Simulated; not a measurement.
AlNi (CsCl type, Pm-3m), PBE in a plane-wave PAW code, all energies at zero smearing, with the estimated change up to a 700 eV cutoff added, with one set of potentials and settings (totals compare only within such a set). Cell of 2 atoms (1 Al, 1 Ni): -6378.532 eV.

| element | reference phase | E (eV/atom) |
|---|---|---|
| Al | Fm-3m, 1 atoms in the cell | -537.5049 |
| Ni | Fm-3m, 1 atoms in the cell, spin-polarised | -5839.7239 |

Formation energy per atom, worked out: (-6378.532 − 1×(-537.5049) − 1×(-5839.7239))/2 = -0.651 eV/atom (-63 kJ per mol of atoms), at 0 K, without zero-point energy or fitted corrections.

Measured, for comparison: ΔH_f (eV/atom) -0.64 [room temperature; 298 K; as given in Amanda Wang, Ryan Kingsbury, Matthew McDermott et al., Scientific Reports (2021), doi:10.1038/s41598-021-94550-5] against -0.65. The calculation is for a static lattice.

The PBE relaxation kept the symmetry of its start. The workflow began spin-polarised and lost its moments. The references are the lowest solids computed at this level, not always the standard phases.

Potentials: the later of the program's two PAW sets.
